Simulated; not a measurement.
Rock-salt HfC, treated with PBEsol (plane waves, PAW).

Total energies, extrapolated to zero smearing (they compare only within this program, potentials and cutoff):

```json
[
 {"system": "rock-salt HfC, relaxed", "energy (eV/atom)": "-7923.3552"},
 {"system": "hcp Hf", "energy (eV/atom)": "-15598.0268"},
 {"system": "graphite", "energy (eV/atom)": "-246.6938"}
]
```

Problem. Work out the formation enthalpy per atom.

Solution. ΔH_f ≈ ΔE = -7923.3552 − [1 × (-15598.0268) + 1 × (-246.6938)]/2 = -0.995 eV/atom (0 K, no vibrations). The reference value is -1.171 ± 0.03 eV/atom (measured, 298 K, copied from a table, unchecked, not corrected to a static lattice; as tabulated in Wang et al. (2021), doi:10.1038/s41598-021-94550-5), a difference of +0.176 eV/atom.

Spin–orbit coupling is left out; its size isn't shown.

The PAW data were made under PBE.
